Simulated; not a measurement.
### Question
KNbO$_{3}$ (cubic perovskite, Pm-3m) is relaxed with the unnamed program at the r²SCAN level (PAW). What lattice parameters of the conventional cell result?

### Answer
a = 3.996 Å.

### Question
Is it a metal or does it have a gap at this level?

### Answer
A gap of 1.95 eV, indirect.

Measured, for comparison: a (Å) 4.020 [high temperature; as given in Yubo Zhang, Jianwei Sun, John P. Perdew et al., Physical review. B. (2017), arXiv:1702.04817] against 3.996. The calculation is for a static lattice.

This is a known high-temperature phase of the composition, computed here at zero pressure and temperature. Symmetry was held in the r²SCAN relaxation. At this level the phase is dynamically unstable (imaginary phonons). No spin polarisation was allowed. Spin–orbit coupling is left out wherever it is not named.

Potentials: the later of the program's two PAW sets.
